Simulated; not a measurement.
**CH4 (triplet): correlated methods under varied settings at distance H1–H2 along a hydrogen transfer = 1.038 Å**

What do other methods and options give for CH4 (triplet) at this geometry, and how long do they take?

Method: the settings change from run to run; program: unnamed code, Gaussian basis.

5 further runs of the same task are left out: 5 that didn't finish.

### 1 The system

The geometry derives from fragments relaxed apart (PBE0/def2-TZVP) and kept rigid, so it is no stationary point. A hydrogen atom is moved between rigid fragments.

5 atoms, charge 0, spin multiplicity 3.

Atoms are counted from 1 here; the program's logs count them from 0.

Bond lengths: H2–C3 1.090 Å, C3–H4 1.079 Å, C3–H5 1.079 Å. Angles: H2–C3–H4 112.6°, H2–C3–H5 112.6°, H4–C3–H5 134.8°.

### 2 CASCI(4,4)/6-31G

The input, in.yaml:

```yaml
crystal:
  periodic: [false, false, false]
  atoms:
    - {symbol: H, position_ang: [-1.977896, 0.000000, 0.000000]}
    - {symbol: H, position_ang: [-0.939896, 0.000000, 0.000000]}
    - {symbol: C, position_ang: [0.150104, 0.000000, 0.000000]}
    - {symbol: H, position_ang: [0.564572, 0.000000, 0.996161]}
    - {symbol: H, position_ang: [0.564572, 0.000000, -0.996161]}
basis:
  gaussian: {orbitals: 6-31G, point_charges: [{charge: -0.50, position_ang: [4.183, -0.203, -0.718]}]}
magnetization: {spin_polarized: false, initial_magnetization: 2}
correlation: {active_space: {window: {electrons: 4, orbitals: 4}, fixed_orbitals: true}}
accuracy: high
scf: {lower_state_search: full}
output: {forces: true}
```

Started as:

```sh
$ dft run in.yaml --threads 1 --pin off --events-out ev --progress --plain --max-ram 2393MiB
```

Log:

```text
Functional definition: HF
  name "HF"
  cite "Fock, Z. Phys. 61, 126 (1930) doi:10.1007/BF01340294"
  parent pbe
  exchange = exact_x
  correlation = 0
399 factors; integrals over basis functions are off by at most 3.1e-9 eV
mean field evaluation 1: about -1087.8271 eV, gradient 1.1e1 eV
mean field evaluation 2: about -1087.8256 eV, gradient 1.1e1 eV
mean field evaluation 4: about -1088.4874 eV, gradient 1.3e0 eV
mean field evaluation 8: about -1088.5093 eV, gradient 5.7e-3 eV
mean field evaluation 16: about -1065.0884 eV, gradient 4.0e1 eV
mean field evaluation 32: about -1088.0093 eV, gradient 6.3e0 eV
mean field evaluation 64: about -1088.5093 eV, gradient 2.3e-2 eV
mean field -1088.50929474 eV, -40.0019787636 hartree, gradient 8.8e-9 eV, S^2 2.000000; 4 other end points of the search recorded, 0 dependent functions left out
reference -1088.50929474 eV, -40.0019787636 hartree; 6, 4 occupied and 11, 13 virtual orbitals, 399 factors
state -1088.53767755 eV, -40.0030218125 hartree
the calculation of the forces begins
Total energy: -1088.53767755 eV, -40.0030218125 hartree
Atom 0 at    -1.977896     0.000000     0.000000 Å, force    -2.117240    -0.000389     0.023842 eV/Å
Atom 1 at    -0.939896     0.000000     0.000000 Å, force     0.844646     0.000091     0.378118 eV/Å
Atom 2 at     0.150104     0.000000     0.000000 Å, force    -0.719753     0.008705    -1.203043 eV/Å
Atom 3 at     0.564572     0.000000     0.996161 Å, force     0.937032    -0.004677    -0.189751 eV/Å
Atom 4 at     0.564572     0.000000    -0.996161 Å, force     1.065734    -0.005077     0.988034 eV/Å
Dipole moment:     0.170494    -0.000947     0.032589 e Å
```

Wall time 0.24 s (1 thread of Arm Neoverse V1, shared host).

From the report: 36 determinants; active occupations 2.00, 1.00, 1.00, 0.00.

### 3 CCSDT/6-31G

The input, in.yaml:

```yaml
crystal:
  periodic: [false, false, false]
  atoms:
    - {symbol: H, position_ang: [-1.977896, 0.000000, 0.000000]}
    - {symbol: H, position_ang: [-0.939896, 0.000000, 0.000000]}
    - {symbol: C, position_ang: [0.150104, 0.000000, 0.000000]}
    - {symbol: H, position_ang: [0.564572, 0.000000, 0.996161]}
    - {symbol: H, position_ang: [0.564572, 0.000000, -0.996161]}
basis:
  gaussian: {orbitals: 6-31G}
magnetization: {spin_polarized: false, initial_magnetization: 2}
hamiltonian: {xc: {name: B3LYP}}
correlation: {method: ccsdt, electrons: valence}
scf: {lower_state_search: light}
```

Same command.

Log (excerpt; [...] marks lines left out):

```text
Functional definition: B3LYP
  name "B3LYP"
  cite "Stephens, Devlin, Chabalowski & Frisch, J. Phys. Chem. 98, 11623 (1994) doi:10.1021/j100096a001"
  cite "Becke, Phys. Rev. A 38, 3098 (1988) doi:10.1103/PhysRevA.38.3098"
  cite "Lee, Yang & Parr, Phys. Rev. B 37, 785 (1988) doi:10.1103/PhysRevB.37.785"
  cite "Vosko, Wilk & Nusair, Can. J. Phys. 58, 1200 (1980) doi:10.1139/p80-159"
[...]
386 factors; integrals over basis functions are off by at most 1.2e-7 eV
[...]
mean field -1096.88202042 eV, -40.3096707570 hartree, gradient 7.1e-6 eV, S^2 2.000000; 0 other end points of the search recorded, 0 dependent functions left out
[...]
1 core orbitals not correlated: weight in the atoms' cores, before any rotation towards them, 1.000 or more for the frozen orbitals, at most 0.000 for the correlated occupied ones
reference -1088.37427308 eV, -39.9970168090 hartree; 5, 3 occupied and 11, 13 virtual orbitals, 386 factors
second order -2.24498464 eV of doubles, -0.19939507 eV of singles
cycle   1  -2.80554834 eV  change   -3.6e-1 eV  update   4.4e-2
[...]
cycle  13  -3.00983604 eV  change    4.3e-7 eV  update   2.4e-7
Total energy: -1091.38410911 eV, -40.1076262432 hartree
```

Wall time 1.2 s (1 thread of Arm Neoverse V1, shared host).

From the report: correlation -3.0098 eV; T1 0.023; largest double amplitude 0.04. The orbitals are Kohn-Sham ones, so correlation energy and T1 don't compare with those on Hartree-Fock orbitals.

### 4 CCSDT on ROHF/cc-pVDZ

in.yaml, as its differences from that of step 3:

```diff
@@ -9,6 +9,4 @@
 basis:
-  gaussian: {orbitals: 6-31G}
+  gaussian: {orbitals: cc-pVDZ, fitting: {mean_field: def2-universal-jkfit}}
 magnetization: {spin_polarized: false, initial_magnetization: 2}
-hamiltonian: {xc: {name: B3LYP}}
-correlation: {method: ccsdt, electrons: valence}
-scf: {lower_state_search: light}
+correlation: {method: ccsdt, electrons: all}
```

The command is unchanged.

Log (excerpt; [...] marks lines left out):

```text
Functional definition: HF
  name "HF"
  cite "Fock, Z. Phys. 61, 126 (1930) doi:10.1007/BF01340294"
  parent pbe
[...]
147 factors; integrals over basis functions are off by at most 3.6e-1 eV
[...]
mean field -1088.95936793 eV, -40.0185186483 hartree, gradient 1.3e-6 eV, S^2 2.000000; 0 other end points of the search recorded, 0 dependent functions left out
[...]
reference -1088.95936793 eV, -40.0185186483 hartree; 6, 4 occupied and 28, 30 virtual orbitals, 147 factors
second order -3.80554443 eV of doubles, -0.13530109 eV of singles
cycle   1  -4.43987419 eV  change   -5.0e-1 eV  update   4.8e-2
[...]
cycle  13  -4.71315781 eV  change   -4.8e-7 eV  update   3.3e-7
Total energy: -1093.67252574 eV, -40.1917240031 hartree
```

It took 3.3 s on 1 thread of Arm Neoverse V1, shared host.

From the report: correlation -4.7132 eV; T1 0.020; largest double amplitude 0.03.

### 5 MP2 on ROHF/6-31G

in.yaml, as its differences from that of step 4:

```diff
@@ -9,4 +9,5 @@
 basis:
-  gaussian: {orbitals: cc-pVDZ, fitting: {mean_field: def2-universal-jkfit}}
+  gaussian: {orbitals: 6-31G}
 magnetization: {spin_polarized: false, initial_magnetization: 2}
-correlation: {method: ccsdt, electrons: all}
+correlation: {method: mp2, electrons: valence}
+scf: {lower_state_search: full}
```

Launched as before.

Log (excerpt; [...] marks lines left out):

```text
Functional definition: HF
  name "HF"
  cite "Fock, Z. Phys. 61, 126 (1930) doi:10.1007/BF01340294"
  parent pbe
[...]
255 factors; integrals over basis functions are off by at most 4.6e-4 eV
[...]
mean field -1088.48290079 eV, -40.0010088037 hartree, gradient 4.7e-6 eV, S^2 2.000000; 4 other end points of the search recorded, 0 dependent functions left out
[...]
1 core orbitals not correlated: weight in the atoms' cores, before any rotation towards them, 1.000 or more for the frozen orbitals, at most 0.000 for the correlated occupied ones
reference -1088.48290079 eV, -40.0010088037 hartree; 5, 3 occupied and 11, 13 virtual orbitals, 255 factors
second order -2.19636490 eV of doubles, -0.11631460 eV of singles
Total energy: -1090.79558028 eV, -40.0859982077 hartree
```

Run time: 0.12 s. Hardware: 1 thread of Arm Neoverse V1, shared host.

### 6 CCSD(T) on UHF/def2-mTZVP

in.yaml, as its differences from that of step 5:

```diff
@@ -9,5 +9,5 @@
 basis:
-  gaussian: {orbitals: 6-31G}
-magnetization: {spin_polarized: false, initial_magnetization: 2}
-correlation: {method: mp2, electrons: valence}
-scf: {lower_state_search: full}
+  gaussian: {orbitals: def2-mTZVP, fitting: {mean_field: def2-universal-jkfit}}
+magnetization: {spin_polarized: true, initial_magnetization: 2}
+correlation: {method: ccsd_t, electrons: all}
+output: {forces: true}
```

Launched as before.

Log (excerpt; [...] marks lines left out):

```text
Functional definition: HF
  name "HF"
  cite "Fock, Z. Phys. 61, 126 (1930) doi:10.1007/BF01340294"
  parent pbe
[...]
147 factors; integrals over basis functions are off by at most 5.8e-1 eV
[...]
mean field -1089.38649120 eV, -40.0342151388 hartree, gradient 1.9e-6 eV, S^2 2.027338; 0 other end points of the search recorded, 0 dependent functions left out
reference -1089.38649120 eV, -40.0342151388 hartree; 6, 4 occupied and 25, 27 virtual orbitals, 147 factors
second order -3.65230406 eV of doubles, -0.00000000 eV of singles
cycle   1  -4.07939505 eV  change   -4.3e-1 eV  update   4.6e-2
[...]
cycle  10  -4.27742634 eV  change   -3.4e-7 eV  update   1.9e-6
perturbative correction -0.08287559 eV, -0.0030456219 hartree
[...]
Total energy: -1093.74679313 eV, -40.1944532794 hartree
Atom 0 at    -1.977896     0.000000     0.000000 Å, force    -1.898272    -0.000000    -0.000000 eV/Å
Atom 1 at    -0.939896     0.000000     0.000000 Å, force    -0.187419     0.000000    -0.000000 eV/Å
Atom 2 at     0.150104     0.000000     0.000000 Å, force     0.636545    -0.000000    -0.000000 eV/Å
Atom 3 at     0.564572     0.000000     0.996161 Å, force     0.724573     0.000000    -0.245805 eV/Å
Atom 4 at     0.564572     0.000000    -0.996161 Å, force     0.724573     0.000000     0.245805 eV/Å
Dipole moment:     0.113304    -0.000000     0.000000 e Å
```

It took 1 s on 1 thread of Arm Neoverse V1, shared host.

From the report: ⟨S²⟩ of the determinant 2.027 (pure triplet: 2.00); correlation -4.3603 eV; T1 0.010; largest double amplitude 0.04.

### 7 CCSDT(Q) on UHF/6-31G

in.yaml, as its differences from that of step 6:

```diff
@@ -9,5 +9,5 @@
 basis:
-  gaussian: {orbitals: def2-mTZVP, fitting: {mean_field: def2-universal-jkfit}}
+  gaussian: {orbitals: 6-31G}
 magnetization: {spin_polarized: true, initial_magnetization: 2}
-correlation: {method: ccsd_t, electrons: all}
-output: {forces: true}
+correlation: {method: ccsdt_q, electrons: valence}
+accuracy: high
```

The command is unchanged.

Log (excerpt; [...] marks lines left out):

```text
Functional definition: HF
  name "HF"
  cite "Fock, Z. Phys. 61, 126 (1930) doi:10.1007/BF01340294"
  parent pbe
[...]
399 factors; integrals over basis functions are off by at most 3.1e-9 eV
[...]
mean field -1088.72062288 eV, -40.0097449293 hartree, gradient 2.4e-8 eV, S^2 2.027454; 1 other end points of the search recorded, 0 dependent functions left out
1 core orbitals not correlated: weight in the atoms' cores, before any rotation towards them, 1.000 or more for the frozen orbitals, at most 0.000 for the correlated occupied ones
reference -1088.72062288 eV, -40.0097449293 hartree; 5, 3 occupied and 11, 13 virtual orbitals, 399 factors
second order -2.10928943 eV of doubles, -0.00000000 eV of singles
cycle   1  -2.46221967 eV  change   -3.5e-1 eV  update   4.3e-2
[...]
cycle  22  -2.67793328 eV  change   3.7e-10 eV  update  2.0e-10
perturbative correction -0.00247101 eV, -0.0000908078 hartree
Total energy: -1091.40102716 eV, -40.1082479699 hartree
```

Run time: 2.6 s. Hardware: 1 thread of Arm Neoverse V1, shared host.

From the report: ⟨S²⟩ of the determinant 2.027 (pure triplet: 2.00); correlation -2.6804 eV; T1 0.009; largest double amplitude 0.04.

### 8 CCSDT(Q) on ROHF/6-31G

in.yaml, as its differences from that of step 7:

```diff
@@ -10,4 +10,4 @@
   gaussian: {orbitals: 6-31G}
-magnetization: {spin_polarized: true, initial_magnetization: 2}
+magnetization: {spin_polarized: false, initial_magnetization: 2}
 correlation: {method: ccsdt_q, electrons: valence}
-accuracy: high
+scf: {omitted_lower_state_checks: [cluster_reference]}
```

The command is unchanged.

Log (excerpt; [...] marks lines left out):

```text
Functional definition: HF
  name "HF"
  cite "Fock, Z. Phys. 61, 126 (1930) doi:10.1007/BF01340294"
  parent pbe
[...]
386 factors; integrals over basis functions are off by at most 1.2e-7 eV
[...]
mean field -1088.48291282 eV, -40.0010092460 hartree, gradient 4.8e-6 eV, S^2 2.000000; 0 other end points of the search recorded, 0 dependent functions left out
1 core orbitals not correlated: weight in the atoms' cores, before any rotation towards them, 1.000 or more for the frozen orbitals, at most 0.000 for the correlated occupied ones
reference -1088.48291282 eV, -40.0010092460 hartree; 5, 3 occupied and 11, 13 virtual orbitals, 386 factors
second order -2.19640624 eV of doubles, -0.11631259 eV of singles
cycle   1  -2.69352267 eV  change   -3.8e-1 eV  update   4.6e-2
[...]
cycle  13  -2.91514991 eV  change    5.6e-7 eV  update   2.5e-7
perturbative correction -0.00252317 eV, -0.0000927249 hartree
Total energy: -1091.40058591 eV, -40.1082317543 hartree
Checks for a lower state left out: cluster_reference
```

It took 2.5 s on 1 thread of Arm Neoverse V1, shared host.

From the report: correlation -2.9177 eV; T1 0.023; largest double amplitude 0.04.

### 9 All runs side by side

Where basis and cores are those of an earlier FCI/6-31G run (-1091.4008 eV), and the state is the same kind, the miss against it is given.

```csv
level,correlated,functions,energy (eV),from FCI (meV),time
"CASCI(4,4)/6-31G (beside a point charge)",,17,-1088.5377,,0.24 s
CCSDT/6-31G (on B3LYP orbitals),valence,17,-1091.3841,16.7,1.2 s
CCSDT on ROHF/cc-pVDZ,all,34,-1093.6725,,3.3 s
MP2 on ROHF/6-31G,valence,17,-1090.7956,605.2,0.12 s
CCSD(T) on UHF/def2-mTZVP,all,31,-1093.7468,,1 s
CCSDT(Q) on UHF/6-31G,valence,17,-1091.4010,-0.2,2.6 s
CCSDT(Q) on ROHF/6-31G,valence,17,-1091.4006,0.2,2.5 s
```

### 10 Results

| quantity | value |
| --- | --- |
| runs | 7 |
| quickest | MP2 on ROHF/6-31G, 0.12 s |
| slowest | CCSDT on ROHF/cc-pVDZ, 3.3 s |

Total energies in different bases, with other cores or another treatment of relativity can't be set against each other. CCSDT on ROHF/cc-pVDZ took 27 times as long as MP2 on ROHF/6-31G; the jobs differ in more than the method. Among the correlated runs with a miss given, it spans -0 to +605 meV. Cores frozen from Kohn-Sham orbitals shift the total energy.
